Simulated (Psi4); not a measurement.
# r2SCAN/6-311+G(d,p) run of C3H3N (acrylonitrile)

Aim: the energy change on altering one bond length of C3H3N (acrylonitrile) at r2SCAN/6-311+G**, from 2 runs. 

The calculation is run with Psi4 1.11.

**What was measured.**

From NIST CCCBDB, for the gas: dipole moment 3.87 D.

The results are compared with them further down.

### 1 Starting point

The species is C3H3N (7 atoms), meant as a singlet with charge 0. SMILES: `C=CC#N`. Geometry: relaxed at PBE0-D4/def2-TZVP.

Bond lengths: C1–C2 1.329 Å, C2–C3 1.423 Å, C3–N4 1.152 Å, C1–H5 1.083 Å, C1–H6 1.083 Å, C2–H7 1.085 Å. Angles: C1–C2–C3 122.7°, C2–C3–N4 178.9°, C1–C2–H7 121.5°, C3–C2–H7 115.8°, C2–C1–H5 121.6°, C2–C1–H6 120.6°, H5–C1–H6 117.9°.

### 2 The energy at r2SCAN/6-311+G(d,p)

input.json reads:

```json
{
  "schema_name": "qcschema_input",
  "schema_version": 1,
  "molecule": {
    "schema_name": "qcschema_molecule",
    "schema_version": 2,
    "symbols": ["C", "C", "C", "N", "H", "H", "H"],
    "geometry": [-1.02203948, 1.56762231, -0.66246239, 0.70218443, 0.19883698, 0.54690564, 0.7810616, -2.48665281, 0.41352877, 0.87894942, -4.65959219, 0.33142017, -2.46539339, 0.69294367, -1.82037318, -1.02139697, 3.60826196, -0.51496927, 2.14663439, 1.07856119, 1.70595026],
    "molecular_charge": 0,
    "molecular_multiplicity": 1,
    "fix_symmetry": "c1"
  },
  "driver": "energy",
  "model": {
    "method": "r2scan",
    "basis": "6-311+G**"
  },
  "keywords": {
    "puream": true,
    "e_convergence": 1e-09,
    "d_convergence": 1e-08,
    "scf_type": "pk",
    "dft_radial_points": 99,
    "dft_spherical_points": 590,
    "scf_properties": ["LOWDIN_CHARGES", "WIBERG_LOWDIN_INDICES", "DIPOLE"]
  }
}
```

Launch:

```sh
$ psi4 --qcschema input.json -n 1 --memory 2200MB
```

stdout:

```text
[...]
  Running in c1 symmetry.
[...]
  Nuclear repulsion =   90.529370688285738
[...]
  Multiplicity = 1
[...]
  Nalpha       = 14
  Nbeta        = 14
[...]
    Number of basis functions: 106
[...]
   @RKS iter   1:  -170.43760993135220   -4.50490e-01   7.64977e-03 DIIS/ADIIS
[...]
   @RKS iter  12:  -170.77214202172192   -2.58638e-12   5.55612e-09 DIIS
[...]
    Orbital Energies [Eh]
    ---------------------
    Doubly Occupied:
       1A    -14.166592     2A    -10.098212     3A    -10.080988
       4A    -10.080514     5A     -0.886905     6A     -0.794496
       7A     -0.634562     8A     -0.515272     9A     -0.457384
      10A     -0.390379    11A     -0.364952    12A     -0.336710
      13A     -0.320417    14A     -0.279070
[...]
  @RKS Final Energy:  -170.77214202172192
   => Energetics <=
    Nuclear Repulsion Energy =             90.5293706882857379
    One-Electron Energy =                -408.0389139112210728
    Two-Electron Energy =                 170.8571136938471682
    DFT Exchange-Correlation Energy =     -24.1197124926337416
    Empirical Dispersion Energy =           0.0000000000000000
    VV10 Nonlocal Energy =                  0.0000000000000000
    Total Energy =                       -170.7721420217219190
[...]
 Multipole Moments:
 ------------------------------------------------------------------------------------
     Multipole            Electronic (a.u.)      Nuclear  (a.u.)        Total (a.u.)
 ------------------------------------------------------------------------------------
 L = 1.  Multiply by 2.5417464519 to convert [e a0] to [Debye]
 Dipole X            :          0.9438674           -1.1285732           -0.1847059
 Dipole Y            :         -3.0175265            4.5956901            1.5781636
 Dipole Z            :          0.4987949           -0.5253293           -0.0265345
 Magnitude           :                                                    1.5891572
[...]
```

The result, in JSON:

```text
{
 "driver": "energy",
 "model": {
  "method": "r2scan",
  "basis": "6-311+G**"
 },
 "success": true,
 "return_result": -170.77214202172192,
 "properties": {
  "calcinfo_nbasis": 106,
  "calcinfo_nmo": 106,
  "calcinfo_nalpha": 14,
  "calcinfo_nbeta": 14,
  "calcinfo_natom": 7,
  "nuclear_repulsion_energy": 90.52937068828574,
  "return_energy": -170.77214202172192,
  "scf_one_electron_energy": -408.0389139112211,
  "scf_two_electron_energy": 170.85711369384717,
  "scf_xc_energy": -24.11971249263374,
  "scf_dipole_moment": [-0.18470585797284833, 1.57816358315287, -0.026534472853573243],
  "scf_total_energy": -170.77214202172192,
  "scf_iterations": 12
 }
}
```

Run time: 35 s. Hardware: 1 thread of AMD EPYC 9R45 (Zen 5), shared host; peak memory 0.98 GiB.

### 3 The distorted shape: energy and forces at r2SCAN/6-311+G(d,p)

run.py reads:

```python
import psi4

psi4.set_memory(2200000000)
psi4.set_num_threads(1)
psi4.core.set_output_file('c3h3n.out', False)

mol = psi4.geometry("""
C     -0.814541     1.046829    -0.542533
C      0.371580     0.105220     0.289410
C      0.413320    -1.315880     0.218830
N      0.465120    -2.465750     0.175380
H     -1.578331     0.583969    -1.155273
H     -0.814201     2.126689    -0.464483
H      1.135950     0.570750     0.902750
symmetry c1
""")

options = {'basis': '6-311+G**', 'puream': True, 'e_convergence': 1e-09, 'd_convergence': 1e-08, 'scf_type': 'pk', 'dft_radial_points': 99, 'dft_spherical_points': 590}
psi4.set_options(options)

e_tot, wfn = psi4.gradient("r2scan", molecule=mol, return_wfn=True)
psi4.oeprop(wfn, "MAYER_INDICES", "LOWDIN_CHARGES", "DIPOLE", title="R2SCAN")
print('gradient / Eh bohr^-1')
print(e_tot.np.round(6))
print(f'energy = {wfn.energy():.10f} Eh')
```

Launch:

```sh
$ python run.py
```

c3h3n.out:

```text
[...]
  Running in c1 symmetry.
[...]
  Nuclear repulsion =   84.578612244909692
[...]
  Multiplicity = 1
[...]
  Nalpha       = 14
  Nbeta        = 14
[...]
    Number of basis functions: 106
[...]
   @RKS iter   1:  -170.40517240363201   -7.33533e-01   6.85157e-03 DIIS/ADIIS
[...]
   @RKS iter  13:  -170.68686217414469   -2.02647e-11   7.08430e-09 DIIS
[...]
    Orbital Energies [Eh]
    ---------------------
    Doubly Occupied:
       1A    -14.170587     2A    -10.138477     3A    -10.128116
       4A    -10.086940     5A     -0.889843     6A     -0.739413
       7A     -0.651986     8A     -0.492342     9A     -0.424955
      10A     -0.412492    11A     -0.357104    12A     -0.341203
      13A     -0.319290    14A     -0.246747
[...]
  @RKS Final Energy:  -170.68686217414469
   => Energetics <=
    Nuclear Repulsion Energy =             84.5786122449096922
    One-Electron Energy =                -396.1028423174844306
    Two-Electron Energy =                 164.7598660834327120
    DFT Exchange-Correlation Energy =     -23.9224981850026914
    Empirical Dispersion Energy =           0.0000000000000000
    VV10 Nonlocal Energy =                  0.0000000000000000
    Total Energy =                       -170.6868621741446930
[...]
  -Total Gradient:
     Atom            X                  Y                   Z
    ------   -----------------  -----------------  -----------------
       1       -0.099632835011     0.080108991138    -0.069809893104
       2        0.098992951269    -0.060291074409     0.070746675725
       3        0.009790289691    -0.052692034395     0.003638755756
       4       -0.002008611544     0.031145541989     0.000716727116
       5       -0.003674592685     0.009031164894    -0.002138134384
       6       -0.007827541665     0.000216480273    -0.005920089901
       7        0.004356886703    -0.007793622800     0.002743579840
[...]
 Multipole Moments:
 ------------------------------------------------------------------------------------
     Multipole            Electronic (a.u.)      Nuclear  (a.u.)        Total (a.u.)
 ------------------------------------------------------------------------------------
 L = 1.  Multiply by 2.5417464519 to convert [e a0] to [Debye]
 Dipole X            :          1.1773002           -1.4384981           -0.2611979
 Dipole Y            :         -3.2547795            4.8417256            1.5869462
 Dipole Z            :          0.6587897           -0.7427096           -0.0839200
 Magnitude           :                                                    1.6104859
[...]
```

The script printed:

```text
gradient / Eh bohr^-1
[[-0.099633  0.080109 -0.06981 ]
 [ 0.098993 -0.060291  0.070747]
 [ 0.00979  -0.052692  0.003639]
 [-0.002009  0.031146  0.000717]
 [-0.003675  0.009031 -0.002138]
 [-0.007828  0.000216 -0.00592 ]
 [ 0.004357 -0.007794  0.002744]]
energy = -170.6868621741 Eh
```

Run time: 41 s. Hardware: 1 thread of AMD EPYC 9R45 (Zen 5), shared host; peak memory 0.96 GiB.

### 4 Summary of results

Level: r2SCAN/6-311+G**.

```
                                                         quantity          value
                                        first shape: total energy  -170.77214 Eh
                                       first shape: dipole moment         4.04 D
                                         first shape: HOMO energy       -7.59 eV
                                         first shape: LUMO energy       -2.57 eV
                                       first shape: HOMO–LUMO gap        5.03 eV
                                    distorted shape: total energy  -170.68686 Eh
                                   distorted shape: dipole moment         4.09 D
                                     distorted shape: HOMO energy       -6.71 eV
                                     distorted shape: LUMO energy       -4.01 eV
                                   distorted shape: HOMO–LUMO gap        2.71 eV
                        distorted shape: largest force on an atom     7.490 eV/Å
energy change with the C1–C2 bond stretched from 1.329 to 1.728 Å       2.321 eV
```

With the C1–C2 bond stretched from 1.329 to 1.728 Å the energy rises by 2.32 eV (54 kcal/mol). The first shape isn't relaxed at this level, so the change isn't measured from a minimum. The measured dipole moment is 3.87 D (NIST CCCBDB); the computed value is 0.17 D (4 %) too high.
